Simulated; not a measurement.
# The magnesium atom (singlet): density functionals in cc-pVDZ

Aim: run the magnesium atom (singlet) with a set of functionals in one basis and compare levels, spin and time.

Program: an electronic-structure code, Gaussian basis. Level of theory: cc-pVDZ, all electrons in the functionals, frozen cores in the correlation of double hybrids and RPA. These are calculated values, not measurements.

The runs, in order: SPW92, PBE, BLYP, revPBE, r2SCAN, B97M-V, PBE0, B3LYP, r2SCANh, r2SCAN0, BHLYP, CAM-B3LYP, wB97X-V, wB97M-V, HSE06, B2PLYP, PBE-QIDH, RPA-PBE.

## (1) The atom

A free atom, in its lowest state of this spin that the program finds.

1 atom, charge 0, spin multiplicity 1.

No dispersion term is added; B97M-V, wB97X-V, wB97M-V hold VV10 nonlocal correlation. B3LYP takes the VWN-RPA correlation. HSE06 is the plane-wave form.

## (2) SPW92 (restricted)

The input, in.yaml:

```yaml
crystal:
  periodic: [false, false, false]
  atoms:
    - {symbol: Mg, position_ang: [0.000000, 0.000000, 0.000000]}
basis:
  gaussian: {orbitals: cc-pVDZ}
hamiltonian: {xc: {name: SPW92}}
```

Launch:

```
$ dft run in.yaml --threads 1 --pin off --events-out ev --progress --plain --max-ram 3916MiB
```

What it wrote:

```text
Functional definition: SPW92
  name "SPW92"
  cite "Dirac, Proc. Camb. Phil. Soc. 26, 376 (1930) doi:10.1017/S0305004100016108"
  cite "Slater, Phys. Rev. 81, 385 (1951) doi:10.1103/PhysRev.81.385"
  cite "Perdew & Wang, Phys. Rev. B 45, 13244 (1992) doi:10.1103/PhysRevB.45.13244"
  exchange = slater_x
  correlation = pw_c
193 factors; their error is unknown
mean field evaluation 1: about -5418.2562 eV, gradient 8.2e-1 eV
mean field evaluation 2: about -5418.2576 eV, gradient 1.5e-1 eV
mean field evaluation 4: about -5418.2419 eV, gradient 6.7e-3 eV
mean field -5418.24185419 eV, -199.1167155254 hartree, gradient 2.7e-5 eV, S^2 0.000000; 0 other end points of the search recorded, 0 dependent functions left out
reference -5418.24187722 eV, -199.1167163715 hartree; 6, 6 occupied and 12, 12 virtual orbitals, 193 factors
Total energy: -5418.24187722 eV, -199.1167163715 hartree
```

Wall time 0.19 s (1 thread of Intel Xeon, shared host).

## (3) PBE (restricted)

Edit in.yaml of step 2 so:

```diff
@@ -6,2 +6,3 @@
   gaussian: {orbitals: cc-pVDZ}
-hamiltonian: {xc: {name: SPW92}}
+hamiltonian: {xc: {name: PBE}}
+output: {orbitals: {seedname: orbitals}}
```

The command is unchanged.

What it wrote:

```text
Functional definition: PBE
  name "PBE"
  cite "Perdew, Burke & Ernzerhof, Phys. Rev. Lett. 77, 3865 (1996) doi:10.1103/PhysRevLett.77.3865"
  parent pbe
  parameter kappa = 0.804
  parameter beta = 0.06672455060314922
  exchange = pbe_x(kappa = kappa, mu = beta*pi^2/3)
  correlation = pbe_c(beta = beta)
193 factors; their error is unknown
mean field evaluation 1: about -5440.7197 eV, gradient 6.6e-1 eV
mean field evaluation 2: about -5440.7206 eV, gradient 1.2e-1 eV
mean field evaluation 4: about -5440.7048 eV, gradient 5.8e-3 eV
mean field -5440.70476108 eV, -199.9422121274 hartree, gradient 3.0e-5 eV, S^2 0.000000; 0 other end points of the search recorded, 0 dependent functions left out
reference -5440.70478485 eV, -199.9422130010 hartree; 6, 6 occupied and 12, 12 virtual orbitals, 193 factors
Total energy: -5440.70478485 eV, -199.9422130010 hartree
```

It took 0.32 s on 1 thread of Intel Xeon, shared host.

## (4) BLYP (restricted)

The input, in.yaml:

```yaml
crystal:
  periodic: [false, false, false]
  atoms:
    - {symbol: Mg, position_ang: [0.000000, 0.000000, 0.000000]}
basis:
  gaussian: {orbitals: cc-pVDZ}
hamiltonian: {xc: {name: BLYP}}
```

The command is unchanged.

What it wrote:

```text
Functional definition: BLYP
  name "BLYP"
  cite "Becke, Phys. Rev. A 38, 3098 (1988) doi:10.1103/PhysRevA.38.3098"
  cite "Lee, Yang & Parr, Phys. Rev. B 37, 785 (1988) doi:10.1103/PhysRevB.37.785"
  parameter beta = 0.0042
  parameter a = 0.04918
  parameter b = 0.132
  parameter c = 0.2533
  parameter d = 0.349
  exchange = b88_x(beta = beta)
  correlation = lyp_c(a = a, b = b, c = c, d = d)
193 factors; their error is unknown
mean field evaluation 1: about -5444.3847 eV, gradient 7.1e-1 eV
mean field evaluation 2: about -5444.3861 eV, gradient 1.0e-1 eV
mean field evaluation 4: about -5444.3703 eV, gradient 6.3e-3 eV
mean field -5444.37028887 eV, -200.0769177892 hartree, gradient 4.5e-5 eV, S^2 0.000000; 0 other end points of the search recorded, 0 dependent functions left out
reference -5444.37047762 eV, -200.0769247258 hartree; 6, 6 occupied and 12, 12 virtual orbitals, 193 factors
Total energy: -5444.37047762 eV, -200.0769247258 hartree
```

Run time: 0.32 s. Hardware: 1 thread of Intel Xeon, shared host.

## (5) revPBE (restricted)

Edit in.yaml of step 4 so:

```diff
@@ -6,2 +6,2 @@
   gaussian: {orbitals: cc-pVDZ}
-hamiltonian: {xc: {name: BLYP}}
+hamiltonian: {xc: {name: revPBE}}
```

The command is unchanged.

What it wrote:

```text
Functional definition: revPBE
  name "revPBE"
  cite "Zhang & Yang, Phys. Rev. Lett. 80, 890 (1998) doi:10.1103/PhysRevLett.80.890"
  cite "Perdew, Burke & Ernzerhof, Phys. Rev. Lett. 77, 3865 (1996) doi:10.1103/PhysRevLett.77.3865"
  parameter kappa = 1.245
  parameter beta = 0.06672455060314922
  exchange = pbe_x(kappa = kappa, mu = beta*pi^2/3)
  correlation = pbe_c(beta = beta)
193 factors; their error is unknown
mean field evaluation 1: about -5442.9332 eV, gradient 6.1e-1 eV
mean field evaluation 2: about -5442.9339 eV, gradient 1.2e-1 eV
mean field evaluation 4: about -5442.9181 eV, gradient 5.5e-3 eV
mean field -5442.91807691 eV, -200.0235499839 hartree, gradient 2.9e-5 eV, S^2 0.000000; 0 other end points of the search recorded, 0 dependent functions left out
reference -5442.91810612 eV, -200.0235510574 hartree; 6, 6 occupied and 12, 12 virtual orbitals, 193 factors
Total energy: -5442.91810612 eV, -200.0235510574 hartree
```

Wall time 0.22 s (1 thread of Intel Xeon, shared host).

## (6) r2SCAN (restricted)

Edit in.yaml of step 5 so:

```diff
@@ -6,2 +6,2 @@
   gaussian: {orbitals: cc-pVDZ}
-hamiltonian: {xc: {name: revPBE}}
+hamiltonian: {xc: {name: r2SCAN}}
```

Launched as before.

What it wrote:

```text
Functional definition: r2SCAN
  name "r2SCAN"
  cite "Furness, Kaplan, Ning, Perdew & Sun, J. Phys. Chem. Lett. 11, 8208 (2020) doi:10.1021/acs.jpclett.0c02405"
  cite "Furness, Kaplan, Ning, Perdew & Sun, J. Phys. Chem. Lett. 11, 9248 (2020) doi:10.1021/acs.jpclett.0c03077"
  parent r2scan
  parameter k0 = 0.174
  parameter k1 = 0.065
  parameter a1 = 4.9479
  exchange = r2scan_x(k0 = k0, k1 = k1, a1 = a1)
  correlation = r2scan_c
193 factors; their error is unknown
mean field evaluation 1: about -5443.2074 eV, gradient 3.9e-1 eV
mean field evaluation 2: about -5443.2078 eV, gradient 8.0e-2 eV
mean field evaluation 4: about -5443.1919 eV, gradient 4.4e-4 eV
mean field evaluation 8: about -5443.1919 eV, gradient 2.5e-6 eV
mean field -5443.19186986 eV, -200.0336116896 hartree, gradient 2.5e-6 eV, S^2 0.000000; 0 other end points of the search recorded, 0 dependent functions left out
reference -5443.19187798 eV, -200.0336119878 hartree; 6, 6 occupied and 12, 12 virtual orbitals, 193 factors
Total energy: -5443.19187798 eV, -200.0336119878 hartree
```

Run time: 0.53 s. Hardware: 1 thread of Intel Xeon, shared host.

## (7) B97M-V (restricted)

Edit in.yaml of step 6 so:

```diff
@@ -6,2 +6,2 @@
   gaussian: {orbitals: cc-pVDZ}
-hamiltonian: {xc: {name: r2SCAN}}
+hamiltonian: {xc: {name: B97M-V}}
```

Same command.

What it wrote, cut to the lines that bear on the results:

```text
Functional definition: B97M-V
  name "B97M-V"
  cite "Mardirossian & Head-Gordon, J. Chem. Phys. 142, 074111 (2015) doi:10.1063/1.4907719"
  cite "Becke, J. Chem. Phys. 107, 8554 (1997) doi:10.1063/1.475007"
  cite "Vydrov & Van Voorhis, J. Chem. Phys. 133, 244103 (2010) doi:10.1063/1.3521275"
  # Of w^i u^j: cxij and so on, Table III.
[...]
  gx(w, u) = cx00 + cx01*u + cx02*u^2 + (cx10 + cx11*u)*w
  gss(w, u) = css00 + css02*u^2 + css10*w + (css32*w^3 + css42*w^4)*u^2
  gos(w, u) = cos00 + cos01*u + cos03*u^3 + cos10*w + cos32*w^3*u^2
[...]
      + integral(e_c_pw_mod_opposite_spin*gos(b97_w_opposite, b97_u_opposite)) + vv10(b, c)
193 factors; their error is unknown
[...]
mean field -5442.86823692 eV, -200.0217183982 hartree, gradient 5.3e-5 eV, S^2 0.000000; 0 other end points of the search recorded, 0 dependent functions left out
reference -5442.86827272 eV, -200.0217197138 hartree; 6, 6 occupied and 12, 12 virtual orbitals, 193 factors
Total energy: -5442.86827272 eV, -200.0217197138 hartree
```

Wall time 0.62 s (1 thread of Intel Xeon, shared host).

## (8) PBE0 (restricted)

Edit in.yaml of step 7 so:

```diff
@@ -6,2 +6,3 @@
   gaussian: {orbitals: cc-pVDZ}
-hamiltonian: {xc: {name: B97M-V}}
+hamiltonian: {xc: {name: PBE0}}
+output: {orbitals: {seedname: orbitals}}
```

Same command.

What it wrote:

```text
Functional definition: PBE0
  name "PBE0"
  cite "Adamo & Barone, J. Chem. Phys. 110, 6158 (1999) doi:10.1063/1.478522"
  cite "Perdew, Burke & Ernzerhof, Phys. Rev. Lett. 77, 3865 (1996) doi:10.1103/PhysRevLett.77.3865"
  parent pbe
  parameter a = 0.25
  parameter kappa = 0.804
  parameter beta = 0.06672455060314922
  exchange = (1 - a)*pbe_x(kappa = kappa, mu = beta*pi^2/3) + a*exact_x
  correlation = pbe_c(beta = beta)
91 factors; integrals over basis functions are off by at most 1.5e-4 eV
mean field evaluation 1: about -5441.2164 eV, gradient 2.2e-1 eV
mean field evaluation 2: about -5441.2164 eV, gradient 2.1e-1 eV
mean field evaluation 4: about -5441.2166 eV, gradient 1.2e-3 eV
mean field evaluation 8: about -5441.2166 eV, gradient 1.8e-5 eV
mean field -5441.21656272 eV, -199.9610204910 hartree, gradient 1.8e-5 eV, S^2 0.000000; 0 other end points of the search recorded, 0 dependent functions left out
reference -5441.21658040 eV, -199.9610211408 hartree; 6, 6 occupied and 12, 12 virtual orbitals, 91 factors
Total energy: -5441.21658040 eV, -199.9610211408 hartree
```

Run time: 0.25 s. Hardware: 1 thread of Intel Xeon, shared host.

## (9) B3LYP (restricted)

The input, in.yaml:

```yaml
crystal:
  periodic: [false, false, false]
  atoms:
    - {symbol: Mg, position_ang: [0.000000, 0.000000, 0.000000]}
basis:
  gaussian: {orbitals: cc-pVDZ}
hamiltonian: {xc: {name: B3LYP}}
```

The command is unchanged.

What it wrote, cut to the lines that bear on the results:

```text
Functional definition: B3LYP
  name "B3LYP"
  cite "Stephens, Devlin, Chabalowski & Frisch, J. Phys. Chem. 98, 11623 (1994) doi:10.1021/j100096a001"
  cite "Becke, Phys. Rev. A 38, 3098 (1988) doi:10.1103/PhysRevA.38.3098"
  cite "Lee, Yang & Parr, Phys. Rev. B 37, 785 (1988) doi:10.1103/PhysRevB.37.785"
  cite "Vosko, Wilk & Nusair, Can. J. Phys. 58, 1200 (1980) doi:10.1139/p80-159"
[...]
91 factors; integrals over basis functions are off by at most 1.5e-4 eV
[...]
mean field -5444.75760513 eV, -200.0911513992 hartree, gradient 1.1e-5 eV, S^2 0.000000; 0 other end points of the search recorded, 0 dependent functions left out
reference -5444.75774656 eV, -200.0911565967 hartree; 6, 6 occupied and 12, 12 virtual orbitals, 91 factors
Total energy: -5444.75774656 eV, -200.0911565967 hartree
```

Wall time 0.28 s (1 thread of Intel Xeon, shared host).

## (10) r2SCANh (restricted)

Edit in.yaml of step 9 so:

```diff
@@ -6,2 +6,2 @@
   gaussian: {orbitals: cc-pVDZ}
-hamiltonian: {xc: {name: B3LYP}}
+hamiltonian: {xc: {name: r2SCANh}}
```

Launched as before.

What it wrote, cut to the lines that bear on the results:

```text
Functional definition: r2SCANh
  name "r2SCANh"
  cite "Bursch, Neugebauer, Ehlert & Grimme, J. Chem. Phys. 156, 134105 (2022) doi:10.1063/5.0086040"
  cite "Furness, Kaplan, Ning, Perdew & Sun, J. Phys. Chem. Lett. 11, 8208 (2020) doi:10.1021/acs.jpclett.0c02405"
  cite "Furness, Kaplan, Ning, Perdew & Sun, J. Phys. Chem. Lett. 11, 9248 (2020) doi:10.1021/acs.jpclett.0c03077"
  parent r2scan
[...]
91 factors; integrals over basis functions are off by at most 1.5e-4 eV
[...]
mean field -5443.15587692 eV, -200.0322889733 hartree, gradient 1.5e-5 eV, S^2 0.000000; 0 other end points of the search recorded, 0 dependent functions left out
reference -5443.15588432 eV, -200.0322892451 hartree; 6, 6 occupied and 12, 12 virtual orbitals, 91 factors
Total energy: -5443.15588432 eV, -200.0322892451 hartree
```

It took 0.53 s on 1 thread of Intel Xeon, shared host.

## (11) r2SCAN0 (restricted)

Edit in.yaml of step 10 so:

```diff
@@ -6,2 +6,2 @@
   gaussian: {orbitals: cc-pVDZ}
-hamiltonian: {xc: {name: r2SCANh}}
+hamiltonian: {xc: {name: r2SCAN0}}
```

Same command.

What it wrote, cut to the lines that bear on the results:

```text
Functional definition: r2SCAN0
  name "r2SCAN0"
  cite "Bursch, Neugebauer, Ehlert & Grimme, J. Chem. Phys. 156, 134105 (2022) doi:10.1063/5.0086040"
  cite "Furness, Kaplan, Ning, Perdew & Sun, J. Phys. Chem. Lett. 11, 8208 (2020) doi:10.1021/acs.jpclett.0c02405"
  cite "Furness, Kaplan, Ning, Perdew & Sun, J. Phys. Chem. Lett. 11, 9248 (2020) doi:10.1021/acs.jpclett.0c03077"
  parent r2scan
[...]
91 factors; integrals over basis functions are off by at most 1.5e-4 eV
[...]
mean field -5443.10314792 eV, -200.0303512183 hartree, gradient 1.3e-5 eV, S^2 0.000000; 0 other end points of the search recorded, 0 dependent functions left out
reference -5443.10315423 eV, -200.0303514502 hartree; 6, 6 occupied and 12, 12 virtual orbitals, 91 factors
Total energy: -5443.10315423 eV, -200.0303514502 hartree
```

Wall time 0.53 s (1 thread of Intel Xeon, shared host).

[end of part 1 of 2]
